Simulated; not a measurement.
# AlBH (doublet): PBE, r2SCAN, PBE0, B3LYP, wB97M-V, B2PLYP, PBE-QIDH over vertical spin and charge gaps, cc-pVDZ, part 2 of 3

Gaussian basis; cc-pVDZ, all electrons in the functionals, frozen cores in the correlation of double hybrids and RPA. Earlier steps stand in the parts before.

### Step 12. PBE0, charge 1, singlet

The input, in.yaml:

```yaml
crystal:
  periodic: [false, false, false]
  atoms:
    - {symbol: B, position_ang: [0.000000, -0.138799, 1.515922]}
    - {symbol: Al, position_ang: [0.000000, 0.096806, -0.547327]}
    - {symbol: H, position_ang: [0.000000, -1.102664, -1.608146]}
basis:
  gaussian: {orbitals: cc-pVDZ}
total_charge: 1
magnetization: {spin_polarized: true, initial_magnetization: 0}
hamiltonian: {xc: {name: PBE0}}
output: {forces: true, orbitals: {seedname: orbitals}}
```

Run with:

```bash
> dft run in.yaml --threads 1 --pin off --events-out ev --progress --plain --max-ram 2816MiB --backend cpu
```

The log of the run:

```text
Functional definition: PBE0
  name "PBE0"
  cite "Adamo & Barone, J. Chem. Phys. 110, 6158 (1999) doi:10.1063/1.478522"
  cite "Perdew, Burke & Ernzerhof, Phys. Rev. Lett. 77, 3865 (1996) doi:10.1103/PhysRevLett.77.3865"
  parent pbe
  parameter a = 0.25
  parameter kappa = 0.804
  parameter beta = 0.06672455060314922
  exchange = (1 - a)*pbe_x(kappa = kappa, mu = beta*pi^2/3) + a*exact_x
  correlation = pbe_c(beta = beta)
357 factors; integrals over basis functions are off by at most 1.1e-3 eV
mean field evaluation 1: about -7270.6517 eV, gradient 9.1e0 eV
mean field evaluation 2: about -7269.5552 eV, gradient 1.3e1 eV
mean field evaluation 4: about -7271.6267 eV, gradient 5.0e-1 eV
mean field evaluation 8: about -7271.6494 eV, gradient 5.2e-2 eV
mean field evaluation 16: about -7271.6495 eV, gradient 9.4e-5 eV
mean field evaluation 32: about -7271.9121 eV, gradient 2.3e-3 eV
mean field evaluation 64: about -7271.9062 eV, gradient 2.4e-1 eV
mean field evaluation 96: about -7271.5630 eV, gradient 2.6e0 eV
mean field -7271.91215060 eV, -267.2378424556 hartree, gradient 3.0e-7 eV, S^2 0.700755; 7 other end points of the search recorded, 0 dependent functions left out
the calculation of the forces begins
reference -7271.91217856 eV, -267.2378434829 hartree; 9, 9 occupied and 28, 28 virtual orbitals, 357 factors
Total energy: -7271.91217856 eV, -267.2378434829 hartree
Atom 0 at     0.000000    -0.138799     1.515922 Å, force     0.000000    -0.036814     1.892233 eV/Å
Atom 1 at     0.000000     0.096806    -0.547327 Å, force    -0.000000    -0.292356    -1.874997 eV/Å
Atom 2 at     0.000000    -1.102664    -1.608146 Å, force     0.000000     0.329170    -0.017236 eV/Å
Dipole moment:     0.000000     0.249727     0.019616 e Å
```

Run time: 4 s. Hardware: 1 thread of AMD EPYC 7R13, shared host.

From the report: ⟨S²⟩ of the determinant 0.701 (pure singlet: 0.00). The determinant is far from a pure spin state, so its energy mixes those of several spin states (harmless only where they are near-degenerate, as at dissociation).

From charge 0, doublet: +753.2 kJ/mol.

### Step 13. PBE0, charge 1, triplet

in.yaml: that of step 12 with these lines changed.

```diff
@@ -9,4 +9,4 @@
 total_charge: 1
-magnetization: {spin_polarized: true, initial_magnetization: 0}
+magnetization: {spin_polarized: true, initial_magnetization: 2}
 hamiltonian: {xc: {name: PBE0}}
-output: {forces: true, orbitals: {seedname: orbitals}}
+output: {orbitals: {seedname: orbitals}}
```

The command is unchanged.

The log of the run (excerpt; [...] marks lines left out):

```text
Functional definition: PBE0
  name "PBE0"
  cite "Adamo & Barone, J. Chem. Phys. 110, 6158 (1999) doi:10.1063/1.478522"
  cite "Perdew, Burke & Ernzerhof, Phys. Rev. Lett. 77, 3865 (1996) doi:10.1103/PhysRevLett.77.3865"
  parent pbe
[...]
357 factors; integrals over basis functions are off by at most 1.1e-3 eV
[...]
mean field -7271.76164814 eV, -267.2323115922 hartree, gradient 8.1e-6 eV, S^2 2.008591; 2 other end points of the search recorded, 0 dependent functions left out
reference -7271.76167693 eV, -267.2323126501 hartree; 10, 8 occupied and 27, 29 virtual orbitals, 357 factors
Total energy: -7271.76167693 eV, -267.2323126501 hartree
```

Wall time 2.4 s (1 thread of AMD EPYC 7R13, shared host).

From the report: ⟨S²⟩ of the determinant 2.009 (pure triplet: 2.00).

From charge 0, doublet: +767.7 kJ/mol.

### Step 14. B3LYP, charge 0, doublet

in.yaml: that of step 13 with these lines changed.

```diff
@@ -8,5 +8,3 @@
   gaussian: {orbitals: cc-pVDZ}
-total_charge: 1
-magnetization: {spin_polarized: true, initial_magnetization: 2}
-hamiltonian: {xc: {name: PBE0}}
-output: {orbitals: {seedname: orbitals}}
+magnetization: {spin_polarized: true, initial_magnetization: 1}
+hamiltonian: {xc: {name: B3LYP}}
```

The command is unchanged.

The log of the run (excerpt; [...] marks lines left out):

```text
Functional definition: B3LYP
  name "B3LYP"
  cite "Stephens, Devlin, Chabalowski & Frisch, J. Phys. Chem. 98, 11623 (1994) doi:10.1021/j100096a001"
  cite "Becke, Phys. Rev. A 38, 3098 (1988) doi:10.1103/PhysRevA.38.3098"
  cite "Lee, Yang & Parr, Phys. Rev. B 37, 785 (1988) doi:10.1103/PhysRevB.37.785"
  cite "Vosko, Wilk & Nusair, Can. J. Phys. 58, 1200 (1980) doi:10.1139/p80-159"
[...]
357 factors; integrals over basis functions are off by at most 1.1e-3 eV
[...]
mean field -7284.54002706 eV, -267.7019083558 hartree, gradient 3.0e-6 eV, S^2 1.291377; 9 other end points of the search recorded, 0 dependent functions left out
reference -7284.54022246 eV, -267.7019155368 hartree; 10, 9 occupied and 27, 28 virtual orbitals, 357 factors
Total energy: -7284.54022246 eV, -267.7019155368 hartree
```

It took 3.1 s on 1 thread of AMD EPYC 7R13, shared host.

From the report: ⟨S²⟩ of the determinant 1.291 (pure doublet: 0.75). The determinant is far from a pure spin state, so its energy mixes those of several spin states (harmless only where they are near-degenerate, as at dissociation).

### Step 15. B3LYP, charge 0, quartet

in.yaml: that of step 14 with these lines changed.

```diff
@@ -8,3 +8,3 @@
   gaussian: {orbitals: cc-pVDZ}
-magnetization: {spin_polarized: true, initial_magnetization: 1}
+magnetization: {spin_polarized: true, initial_magnetization: 3}
 hamiltonian: {xc: {name: B3LYP}}
```

Launched as before.

The log of the run (excerpt; [...] marks lines left out):

```text
Functional definition: B3LYP
  name "B3LYP"
  cite "Stephens, Devlin, Chabalowski & Frisch, J. Phys. Chem. 98, 11623 (1994) doi:10.1021/j100096a001"
  cite "Becke, Phys. Rev. A 38, 3098 (1988) doi:10.1103/PhysRevA.38.3098"
  cite "Lee, Yang & Parr, Phys. Rev. B 37, 785 (1988) doi:10.1103/PhysRevB.37.785"
  cite "Vosko, Wilk & Nusair, Can. J. Phys. 58, 1200 (1980) doi:10.1139/p80-159"
[...]
357 factors; integrals over basis functions are off by at most 1.1e-3 eV
[...]
mean field -7284.30091830 eV, -267.6931212710 hartree, gradient 2.3e-5 eV, S^2 3.755992; 3 other end points of the search recorded, 0 dependent functions left out
reference -7284.30111574 eV, -267.6931285270 hartree; 11, 8 occupied and 26, 29 virtual orbitals, 357 factors
Total energy: -7284.30111574 eV, -267.6931285270 hartree
```

Run time: 0.91 s. Hardware: 1 thread of AMD EPYC 7R13, shared host.

From the report: ⟨S²⟩ of the determinant 3.756 (pure quartet: 3.75).

From charge 0, doublet: +23.1 kJ/mol.

### Step 16. B3LYP, charge 1, singlet

in.yaml: that of step 15 with these lines changed.

```diff
@@ -8,3 +8,4 @@
   gaussian: {orbitals: cc-pVDZ}
-magnetization: {spin_polarized: true, initial_magnetization: 3}
+total_charge: 1
+magnetization: {spin_polarized: true, initial_magnetization: 0}
 hamiltonian: {xc: {name: B3LYP}}
```

Same command.

The log of the run (excerpt; [...] marks lines left out):

```text
Functional definition: B3LYP
  name "B3LYP"
  cite "Stephens, Devlin, Chabalowski & Frisch, J. Phys. Chem. 98, 11623 (1994) doi:10.1021/j100096a001"
  cite "Becke, Phys. Rev. A 38, 3098 (1988) doi:10.1103/PhysRevA.38.3098"
  cite "Lee, Yang & Parr, Phys. Rev. B 37, 785 (1988) doi:10.1103/PhysRevB.37.785"
  cite "Vosko, Wilk & Nusair, Can. J. Phys. 58, 1200 (1980) doi:10.1139/p80-159"
[...]
357 factors; integrals over basis functions are off by at most 1.1e-3 eV
[...]
mean field -7276.79249209 eV, -267.4171916971 hartree, gradient 4.4e-6 eV, S^2 0.608840; 9 other end points of the search recorded, 0 dependent functions left out
reference -7276.79270326 eV, -267.4171994574 hartree; 9, 9 occupied and 28, 28 virtual orbitals, 357 factors
Total energy: -7276.79270326 eV, -267.4171994574 hartree
```

It took 3.5 s on 1 thread of AMD EPYC 7R13, shared host.

From the report: ⟨S²⟩ of the determinant 0.609 (pure singlet: 0.00). The determinant is far from a pure spin state, so its energy mixes those of several spin states (harmless only where they are near-degenerate, as at dissociation).

From charge 0, doublet: +747.5 kJ/mol.

### Step 17. B3LYP, charge 1, triplet

in.yaml: that of step 16 with these lines changed.

```diff
@@ -9,3 +9,3 @@
 total_charge: 1
-magnetization: {spin_polarized: true, initial_magnetization: 0}
+magnetization: {spin_polarized: true, initial_magnetization: 2}
 hamiltonian: {xc: {name: B3LYP}}
```

The command is unchanged.

The log of the run (excerpt; [...] marks lines left out):

```text
Functional definition: B3LYP
  name "B3LYP"
  cite "Stephens, Devlin, Chabalowski & Frisch, J. Phys. Chem. 98, 11623 (1994) doi:10.1021/j100096a001"
  cite "Becke, Phys. Rev. A 38, 3098 (1988) doi:10.1103/PhysRevA.38.3098"
  cite "Lee, Yang & Parr, Phys. Rev. B 37, 785 (1988) doi:10.1103/PhysRevB.37.785"
  cite "Vosko, Wilk & Nusair, Can. J. Phys. 58, 1200 (1980) doi:10.1139/p80-159"
[...]
357 factors; integrals over basis functions are off by at most 1.1e-3 eV
[...]
mean field -7276.55595014 eV, -267.4084989410 hartree, gradient 4.3e-6 eV, S^2 2.006885; 2 other end points of the search recorded, 0 dependent functions left out
reference -7276.55616012 eV, -267.4085066577 hartree; 10, 8 occupied and 27, 29 virtual orbitals, 357 factors
Total energy: -7276.55616012 eV, -267.4085066577 hartree
```

Run time: 2.2 s. Hardware: 1 thread of AMD EPYC 7R13, shared host.

From the report: ⟨S²⟩ of the determinant 2.007 (pure triplet: 2.00).

From charge 0, doublet: +770.3 kJ/mol.

### Step 18. wB97M-V, charge 0, doublet

in.yaml: that of step 17 with these lines changed.

```diff
@@ -8,4 +8,4 @@
   gaussian: {orbitals: cc-pVDZ}
-total_charge: 1
-magnetization: {spin_polarized: true, initial_magnetization: 2}
-hamiltonian: {xc: {name: B3LYP}}
+magnetization: {spin_polarized: true, initial_magnetization: 1}
+hamiltonian: {xc: {name: wB97M-V}}
+output: {forces: true, orbitals: {seedname: orbitals}}
```

Launched as before.

The log of the run:

```text
Functional definition: wB97M-V
  name "wB97M-V"
  cite "Mardirossian & Head-Gordon, J. Chem. Phys. 144, 214110 (2016) doi:10.1063/1.4952647"
  cite "Becke, J. Chem. Phys. 107, 8554 (1997) doi:10.1063/1.475007"
  cite "Vydrov & Van Voorhis, J. Chem. Phys. 133, 244103 (2010) doi:10.1063/1.3521275"
  # Of w^i u^j: cxij and so on, Table III.
  parameter omega = 0.3/bohr
  parameter cx = 0.15
  parameter cx01 = 1.007
  parameter cx10 = 0.259
  parameter css00 = 0.443
  parameter css04 = -1.437
  parameter css10 = -4.535
  parameter css20 = -3.390
  parameter css43 = 4.278
  parameter cos00 = 1.000
  parameter cos10 = 1.358
  parameter cos20 = 2.924
  parameter cos21 = -8.812
  parameter cos60 = -1.390
  parameter cos61 = 9.142
  parameter b = 6.0
  parameter c = 0.01
  gx(w, u) = 1 - cx + cx01*u + cx10*w
  gss(w, u) = css00 + css04*u^4 + css10*w + css20*w^2 + css43*w^4*u^3
  gos(w, u) = cos00 + cos10*w + (cos20 + cos21*u)*w^2 + (cos60 + cos61*u)*w^6
  exchange = spin_sum(e_x_unif_sr(omega)*gx(b97_w, b97_u_x)) + cx*exact_x_sr(omega) + exact_x_lr(omega)
  correlation = spin_sum(e_c_pw_mod_same_spin*gss(b97_w, b97_u_same))
      + integral(e_c_pw_mod_opposite_spin*gos(b97_w_opposite, b97_u_opposite)) + vv10(b, c)
357 factors; integrals over basis functions are off by at most 1.1e-3 eV
131 factors; integrals over basis functions are off by at most 1.6e-5 eV
mean field evaluation 1: about -7282.3511 eV, gradient 5.0e0 eV
mean field evaluation 2: about -7282.6385 eV, gradient 1.3e0 eV
mean field evaluation 4: about -7282.6791 eV, gradient 4.9e-1 eV
mean field evaluation 8: about -7282.6930 eV, gradient 1.9e-1 eV
mean field evaluation 16: about -7282.7823 eV, gradient 4.9e-4 eV
mean field evaluation 32: about -7282.6644 eV, gradient 1.2e0 eV
mean field -7282.78233046 eV, -267.6373141973 hartree, gradient 5.5e-6 eV, S^2 1.216318; 5 other end points of the search recorded, 0 dependent functions left out
the calculation of the forces begins
reference -7282.78236658 eV, -267.6373155246 hartree; 10, 9 occupied and 27, 28 virtual orbitals, 357 factors
Total energy: -7282.78236658 eV, -267.6373155246 hartree
Atom 0 at     0.000000    -0.138799     1.515922 Å, force    -0.000000    -0.096918     0.402507 eV/Å
Atom 1 at     0.000000     0.096806    -0.547327 Å, force     0.000000     0.203377    -0.396006 eV/Å
Atom 2 at     0.000000    -1.102664    -1.608146 Å, force    -0.000000    -0.106458    -0.006501 eV/Å
Dipole moment:    -0.000000     0.201528    -0.285338 e Å
```

It took 5.5 s on 1 thread of AMD EPYC 7R13, shared host.

From the report: ⟨S²⟩ of the determinant 1.216 (pure doublet: 0.75).

### Step 19. wB97M-V, charge 0, quartet

in.yaml: that of step 18 with these lines changed.

```diff
@@ -8,3 +8,3 @@
   gaussian: {orbitals: cc-pVDZ}
-magnetization: {spin_polarized: true, initial_magnetization: 1}
+magnetization: {spin_polarized: true, initial_magnetization: 3}
 hamiltonian: {xc: {name: wB97M-V}}
```

The command is unchanged.

The log of the run:

```text
Functional definition: wB97M-V
  name "wB97M-V"
  cite "Mardirossian & Head-Gordon, J. Chem. Phys. 144, 214110 (2016) doi:10.1063/1.4952647"
  cite "Becke, J. Chem. Phys. 107, 8554 (1997) doi:10.1063/1.475007"
  cite "Vydrov & Van Voorhis, J. Chem. Phys. 133, 244103 (2010) doi:10.1063/1.3521275"
  # Of w^i u^j: cxij and so on, Table III.
  parameter omega = 0.3/bohr
  parameter cx = 0.15
  parameter cx01 = 1.007
  parameter cx10 = 0.259
  parameter css00 = 0.443
  parameter css04 = -1.437
  parameter css10 = -4.535
  parameter css20 = -3.390
  parameter css43 = 4.278
  parameter cos00 = 1.000
  parameter cos10 = 1.358
  parameter cos20 = 2.924
  parameter cos21 = -8.812
  parameter cos60 = -1.390
  parameter cos61 = 9.142
  parameter b = 6.0
  parameter c = 0.01
  gx(w, u) = 1 - cx + cx01*u + cx10*w
  gss(w, u) = css00 + css04*u^4 + css10*w + css20*w^2 + css43*w^4*u^3
  gos(w, u) = cos00 + cos10*w + (cos20 + cos21*u)*w^2 + (cos60 + cos61*u)*w^6
  exchange = spin_sum(e_x_unif_sr(omega)*gx(b97_w, b97_u_x)) + cx*exact_x_sr(omega) + exact_x_lr(omega)
  correlation = spin_sum(e_c_pw_mod_same_spin*gss(b97_w, b97_u_same))
      + integral(e_c_pw_mod_opposite_spin*gos(b97_w_opposite, b97_u_opposite)) + vv10(b, c)
357 factors; integrals over basis functions are off by at most 1.1e-3 eV
131 factors; integrals over basis functions are off by at most 1.6e-5 eV
mean field evaluation 1: about -7281.8766 eV, gradient 6.5e0 eV
mean field evaluation 2: about -7282.3253 eV, gradient 3.5e0 eV
mean field evaluation 4: about -7282.5322 eV, gradient 6.1e-1 eV
mean field evaluation 8: about -7282.5876 eV, gradient 2.1e-1 eV
mean field evaluation 16: about -7282.5949 eV, gradient 6.4e-3 eV
mean field evaluation 32: about -7281.7895 eV, gradient 3.2e0 eV
mean field -7282.59490045 eV, -267.6304262716 hartree, gradient 4.4e-5 eV, S^2 3.753490; 3 other end points of the search recorded, 0 dependent functions left out
the calculation of the forces begins
reference -7282.59493568 eV, -267.6304275660 hartree; 11, 8 occupied and 26, 29 virtual orbitals, 357 factors
Total energy: -7282.59493568 eV, -267.6304275660 hartree
Atom 0 at     0.000000    -0.138799     1.515922 Å, force    -0.000000     0.337490    -0.935876 eV/Å
Atom 1 at     0.000000     0.096806    -0.547327 Å, force    -0.000000    -0.689496     1.021266 eV/Å
Atom 2 at     0.000000    -1.102664    -1.608146 Å, force    -0.000000     0.352006    -0.085390 eV/Å
Dipole moment:    -0.000000     0.105601    -0.305218 e Å
```

Wall time 4.2 s (1 thread of AMD EPYC 7R13, shared host).

From the report: ⟨S²⟩ of the determinant 3.753 (pure quartet: 3.75).

From charge 0, doublet: +18.1 kJ/mol.

### Step 20. wB97M-V, charge 1, singlet

in.yaml: that of step 19 with these lines changed.

```diff
@@ -8,3 +8,4 @@
   gaussian: {orbitals: cc-pVDZ}
-magnetization: {spin_polarized: true, initial_magnetization: 3}
+total_charge: 1
+magnetization: {spin_polarized: true, initial_magnetization: 0}
 hamiltonian: {xc: {name: wB97M-V}}
```

Launched as before.

The log of the run:

```text
Functional definition: wB97M-V
  name "wB97M-V"
  cite "Mardirossian & Head-Gordon, J. Chem. Phys. 144, 214110 (2016) doi:10.1063/1.4952647"
  cite "Becke, J. Chem. Phys. 107, 8554 (1997) doi:10.1063/1.475007"
  cite "Vydrov & Van Voorhis, J. Chem. Phys. 133, 244103 (2010) doi:10.1063/1.3521275"
  # Of w^i u^j: cxij and so on, Table III.
  parameter omega = 0.3/bohr
  parameter cx = 0.15
  parameter cx01 = 1.007
  parameter cx10 = 0.259
  parameter css00 = 0.443
  parameter css04 = -1.437
  parameter css10 = -4.535
  parameter css20 = -3.390
  parameter css43 = 4.278
  parameter cos00 = 1.000
  parameter cos10 = 1.358
  parameter cos20 = 2.924
  parameter cos21 = -8.812
  parameter cos60 = -1.390
  parameter cos61 = 9.142
  parameter b = 6.0
  parameter c = 0.01
  gx(w, u) = 1 - cx + cx01*u + cx10*w
  gss(w, u) = css00 + css04*u^4 + css10*w + css20*w^2 + css43*w^4*u^3
  gos(w, u) = cos00 + cos10*w + (cos20 + cos21*u)*w^2 + (cos60 + cos61*u)*w^6
  exchange = spin_sum(e_x_unif_sr(omega)*gx(b97_w, b97_u_x)) + cx*exact_x_sr(omega) + exact_x_lr(omega)
  correlation = spin_sum(e_c_pw_mod_same_spin*gss(b97_w, b97_u_same))
      + integral(e_c_pw_mod_opposite_spin*gos(b97_w_opposite, b97_u_opposite)) + vv10(b, c)
357 factors; integrals over basis functions are off by at most 1.1e-3 eV
131 factors; integrals over basis functions are off by at most 1.6e-5 eV
mean field evaluation 1: about -7274.8211 eV, gradient 6.0e0 eV
mean field evaluation 2: about -7275.1929 eV, gradient 1.4e0 eV
mean field evaluation 4: about -7275.2285 eV, gradient 4.5e-1 eV
mean field evaluation 8: about -7275.2342 eV, gradient 4.4e-2 eV
mean field evaluation 16: about -7275.2345 eV, gradient 2.1e-4 eV
mean field evaluation 32: about -7275.2514 eV, gradient 2.2e-5 eV
mean field -7275.25140186 eV, -267.3605576757 hartree, gradient 5.5e-6 eV, S^2 0.285912; 6 other end points of the search recorded, 0 dependent functions left out
the calculation of the forces begins
reference -7275.25144214 eV, -267.3605591561 hartree; 9, 9 occupied and 28, 28 virtual orbitals, 357 factors
Total energy: -7275.25144214 eV, -267.3605591561 hartree
Atom 0 at     0.000000    -0.138799     1.515922 Å, force    -0.000000    -0.141988     2.440866 eV/Å
Atom 1 at     0.000000     0.096806    -0.547327 Å, force    -0.000000    -0.228050    -2.532925 eV/Å
Atom 2 at     0.000000    -1.102664    -1.608146 Å, force    -0.000000     0.370038     0.092059 eV/Å
Dipole moment:     0.000000     0.312607    -0.021996 e Å
```

Run time: 8 s. Hardware: 1 thread of AMD EPYC 7R13, shared host.

From the report: ⟨S²⟩ of the determinant 0.286 (pure singlet: 0.00).

From charge 0, doublet: +726.6 kJ/mol.

### Step 21. wB97M-V, charge 1, triplet

in.yaml: that of step 20 with these lines changed.

```diff
@@ -9,4 +9,4 @@
 total_charge: 1
-magnetization: {spin_polarized: true, initial_magnetization: 0}
+magnetization: {spin_polarized: true, initial_magnetization: 2}
 hamiltonian: {xc: {name: wB97M-V}}
-output: {forces: true, orbitals: {seedname: orbitals}}
+output: {orbitals: {seedname: orbitals}}
```

The command is unchanged.

The log of the run (excerpt; [...] marks lines left out):

```text
Functional definition: wB97M-V
  name "wB97M-V"
  cite "Mardirossian & Head-Gordon, J. Chem. Phys. 144, 214110 (2016) doi:10.1063/1.4952647"
  cite "Becke, J. Chem. Phys. 107, 8554 (1997) doi:10.1063/1.475007"
  cite "Vydrov & Van Voorhis, J. Chem. Phys. 133, 244103 (2010) doi:10.1063/1.3521275"
  # Of w^i u^j: cxij and so on, Table III.
[...]
  gx(w, u) = 1 - cx + cx01*u + cx10*w
[...]
357 factors; integrals over basis functions are off by at most 1.1e-3 eV
131 factors; integrals over basis functions are off by at most 1.6e-5 eV
[...]
mean field -7274.98029086 eV, -267.3505945305 hartree, gradient 9.1e-7 eV, S^2 2.004650; 3 other end points of the search recorded, 0 dependent functions left out
reference -7274.98032949 eV, -267.3505959501 hartree; 10, 8 occupied and 27, 29 virtual orbitals, 357 factors
Total energy: -7274.98032949 eV, -267.3505959501 hartree
```

Wall time 9 s (1 thread of AMD EPYC 7R13, shared host).

From the report: ⟨S²⟩ of the determinant 2.005 (pure triplet: 2.00).

From charge 0, doublet: +752.8 kJ/mol.

### Step 22. B2PLYP, charge 0, doublet

The input, in.yaml:

```yaml
crystal:
  periodic: [false, false, false]
  atoms:
    - {symbol: B, position_ang: [0.000000, -0.138799, 1.515922]}
    - {symbol: Al, position_ang: [0.000000, 0.096806, -0.547327]}
    - {symbol: H, position_ang: [0.000000, -1.102664, -1.608146]}
basis:
  gaussian: {orbitals: cc-pVDZ}
magnetization: {spin_polarized: true, initial_magnetization: 1}
hamiltonian: {xc: {name: B2PLYP}}
correlation: {electrons: outside_noble_gas}
```

Same command.

The log of the run (excerpt; [...] marks lines left out):

```text
Functional definition: B2PLYP
  name "B2PLYP"
  cite "Grimme, J. Chem. Phys. 124, 034108 (2006) doi:10.1063/1.2148954"
  cite "Becke, Phys. Rev. A 38, 3098 (1988) doi:10.1103/PhysRevA.38.3098"
  cite "Lee, Yang & Parr, Phys. Rev. B 37, 785 (1988) doi:10.1103/PhysRevB.37.785"
[...]
357 factors; integrals over basis functions are off by at most 1.1e-3 eV
[...]
mean field -7278.75576493 eV, -267.4893406434 hartree, gradient 3.2e-6 eV, S^2 1.508258; 12 other end points of the search recorded, 0 dependent functions left out
6 core orbitals not correlated: weight in the atoms' cores, before any rotation towards them, 1.000 or more for the frozen orbitals, at most 0.000 for the correlated occupied ones
reference -7278.75588975 eV, -267.4893452303 hartree; 4, 3 occupied and 27, 28 virtual orbitals, 357 factors
second order -3.26226759 eV of doubles, -0.00000000 eV of singles
Total energy: -7279.63670200 eV, -267.5217144834 hartree
```

It took 5.5 s on 1 thread of AMD EPYC 7R13, shared host.

From the report: ⟨S²⟩ of the determinant 1.508 (pure doublet: 0.75). The determinant is far from a pure spin state, so its energy mixes those of several spin states (harmless only where they are near-degenerate, as at dissociation).

[end of part 2 of 3]
